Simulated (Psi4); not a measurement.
# C2H3F (SMILES C=CF): TPSS/def2-TZVP

What is the vertical ionisation energy of C2H3F at TPSS/def2-TZVP? Input form: a Python script.

The calculation is run with Psi4 1.11.

2 further runs of the same task are left out: 2 set aside as unsound or not needed.

**Measured values to compare with.**

From NIST CCCBDB, for the gas: dipole moment 1.43 D.

The runs below are set against these values where they give the same quantity.

### Step 1. The molecule

C2H3F: 6 atoms, total charge 0, spin state singlet. SMILES: `C=CF`. The coordinates come from a PBE0-D4/def2-TZVP relaxation.

Bond lengths: C1–C2 1.316 Å, C2–F3 1.336 Å, C1–H4 1.082 Å, C1–H5 1.081 Å, C2–H6 1.084 Å. Angles: C1–C2–F3 122.3°, C1–C2–H6 125.7°, F3–C2–H6 112.0°, C2–C1–H4 121.6°, C2–C1–H5 119.2°, H4–C1–H5 119.2°.

### Step 2. The energy at TPSS/def2-TZVP

job.py reads:

```python
import psi4

psi4.set_memory('1600 MB')
psi4.set_num_threads(1)
psi4.set_output_file('c2h3f.out', False)

molecule = psi4.geometry("""
C
C 1 1.316471
F 2 1.336209 1 122.33772
H 1 1.082293 2 121.56065 3 0.00027
H 1 1.080935 4 119.1985 2 -179.996
H 2 1.084335 1 125.68503 5 0.00785
symmetry c1
no_reorient
no_com
""")

psi4.set_options({
    'reference': 'rks',
    'puream': True,
    'e_convergence': 1e-09,
    'd_convergence': 1e-08,
    'scf_type': 'pk',
    'dft_radial_points': 99,
    'dft_spherical_points': 590,
})

E, wfn = psi4.energy('tpss/def2-TZVP', return_wfn=True)
print(f'tpss/def2-TZVP energy: {E:.10f} Eh')
```

On the command line:

```bash
$ python job.py
```

c2h3f.out, shortened:

```text
[...]
  Running in c1 symmetry.
[...]
  Nuclear repulsion =   67.793301165398759
[...]
  Multiplicity = 1
[...]
  Nalpha       = 12
  Nbeta        = 12
[...]
    Number of basis functions: 111
[...]
   @RKS iter   1:  -177.60592371434561   -1.67281e-01   7.22771e-03 DIIS/ADIIS
[...]
   @RKS iter  11:  -177.92222103682326   -4.54747e-12   4.76920e-09 DIIS
[...]
    Orbital Energies [Eh]
    ---------------------
    Doubly Occupied:
       1A    -24.421485     2A    -10.067506     3A     -9.986662
       4A     -1.153001     5A     -0.717842     6A     -0.561832
       7A     -0.485382     8A     -0.440222     9A     -0.411677
      10A     -0.373658    11A     -0.328529    12A     -0.238795
[...]
  @RKS Final Energy:  -177.92222103682326
   => Energetics <=
    Nuclear Repulsion Energy =             67.7933011653987592
    One-Electron Energy =                -377.6844814816952294
    Two-Electron Energy =                 154.4163045060624881
    DFT Exchange-Correlation Energy =     -22.4473452265892917
    Empirical Dispersion Energy =           0.0000000000000000
    VV10 Nonlocal Energy =                  0.0000000000000000
    Total Energy =                       -177.9222210368232595
[...]
 Multipole Moments:
 ------------------------------------------------------------------------------------
     Multipole            Electronic (a.u.)      Nuclear  (a.u.)        Total (a.u.)
 ------------------------------------------------------------------------------------
 L = 1.  Multiply by 2.5417464519 to convert [e a0] to [Debye]
 Dipole X            :          0.0001422           -0.0002186           -0.0000763
 Dipole Y            :         -2.3057155            2.7445386            0.4388231
 Dipole Z            :          3.1386776           -3.3588691           -0.2201915
 Magnitude           :                                                    0.4909685
[...]
```

On the terminal:

```text
tpss/def2-TZVP energy: -177.9222210368 Eh
```

It took 31 s on 1 thread of Intel Xeon 6975P-C (Granite Rapids), shared host; peak memory 0.63 GiB.

### Step 3. The doublet cation at the same level

c2h3f.xyz reads:

```xyz
6
C2H3F
C     -0.536200     0.076400    -0.442800
C      0.490000    -0.016300     0.376600
F      0.966200    -1.192400     0.795500
H     -1.043900    -0.803300    -0.816600
H     -0.880200     1.054100    -0.749700
H      1.046100     0.817400     0.790700
```

run.py reads:

```python
import psi4

psi4.set_memory('1600 MB')
psi4.set_num_threads(1)
psi4.core.set_output_file('output.dat', False)

with open('c2h3f.xyz') as f:
    atoms = ''.join(f.readlines()[2:])
m = psi4.geometry('1 2\n' + atoms + 'symmetry c1')

options = {'reference': 'uks', 'puream': True, 'e_convergence': 1e-09, 'd_convergence': 1e-08, 'scf_type': 'pk', 'dft_radial_points': 99, 'dft_spherical_points': 590, 'maxiter': 100}
psi4.set_options(options)

E = psi4.energy('tpss/def2-TZVP')
print(f'tpss/def2-TZVP energy: {E:.10f} Eh')
```

On the command line:

```bash
$ python run.py
```

output.dat, shortened:

```text
[...]
  Running in c1 symmetry.
[...]
  Nuclear repulsion =   67.793297819280994
[...]
  Multiplicity = 2
[...]
  Nalpha       = 12
  Nbeta        = 11
[...]
    Number of basis functions: 111
[...]
   @UKS iter   1:  -177.32256600185926    1.16076e-01   6.11510e-03 ADIIS/DIIS
[...]
   @UKS iter  13:  -177.54546004534035   -6.53699e-13   3.47667e-09 DIIS
[...]
   @S^2 Observed:                7.526826862E-01
[...]
    Orbital Energies [Eh]
    ---------------------
    Alpha Occupied:
       1A    -24.742487     2A    -10.411047     3A    -10.336300
       4A     -1.460018     5A     -1.061236     6A     -0.862643
       7A     -0.786397     8A     -0.749972     9A     -0.727454
      10A     -0.669925    11A     -0.625128    12A     -0.583752
    Alpha Virtual:
      13A     -0.347392    14A     -0.206364    15A     -0.162780
      16A     -0.147027    17A     -0.097639    18A     -0.055619
      19A     -0.046243    20A     -0.041618    21A      0.023055
      22A      0.040896    23A      0.044791    24A      0.079136
      25A      0.157478    26A      0.177683    27A      0.197234
[...]
  @UKS Final Energy:  -177.54546004534035
   => Energetics <=
    Nuclear Repulsion Energy =             67.7932978192809941
    One-Electron Energy =                -370.1916959256190012
    Two-Electron Energy =                 146.9811750757926347
    DFT Exchange-Correlation Energy =     -22.1282370147949941
    Empirical Dispersion Energy =           0.0000000000000000
    VV10 Nonlocal Energy =                  0.0000000000000000
    Total Energy =                       -177.5454600453403486
[...]
 Multipole Moments:
 ------------------------------------------------------------------------------------
     Multipole            Electronic (a.u.)      Nuclear  (a.u.)        Total (a.u.)
 ------------------------------------------------------------------------------------
 L = 1.  Multiply by 2.5417464519 to convert [e a0] to [Debye]
 Dipole X            :          1.6472547           -2.4216048           -0.7743501
 Dipole Y            :         -1.8388338            2.9732680            1.1344343
 Dipole Z            :          1.3727555           -2.0273148           -0.6545593
 Magnitude           :                                                    1.5215147
[...]
```

On the terminal:

```text
tpss/def2-TZVP energy: -177.5454600453 Eh
```

Wall time 55 s (1 thread of Intel Xeon 6975P-C (Granite Rapids), shared host); peak memory 0.63 GiB.

### Step 4. Summary of results

At TPSS/def2-TZVP:

```
                                          quantity          value
                       singlet C2H3F: total energy  -177.92222 Eh
                      singlet C2H3F: dipole moment         1.25 D
                        singlet C2H3F: HOMO energy       -6.50 eV
                        singlet C2H3F: LUMO energy       -0.56 eV
                      singlet C2H3F: HOMO–LUMO gap        5.94 eV
                      doublet cation: total energy  -177.54546 Eh
doublet cation: HOMO energy (highest over α and β)      -15.88 eV
 doublet cation: LUMO energy (lowest over α and β)      -13.99 eV
                              doublet cation: ⟨S²⟩          0.753
vertical ionisation energy (to the doublet cation)      10.252 eV
```

**Reading.** The vertical ionisation energy comes to 10.25 eV (989 kJ/mol). −ε(HOMO) before ionisation, 6.50 eV, is 3.75 eV below this ionisation energy. At TPSS/def2-TZVP: The measured dipole moment is 1.43 D (NIST CCCBDB); the computed value is 0.18 D (13 %) too low.
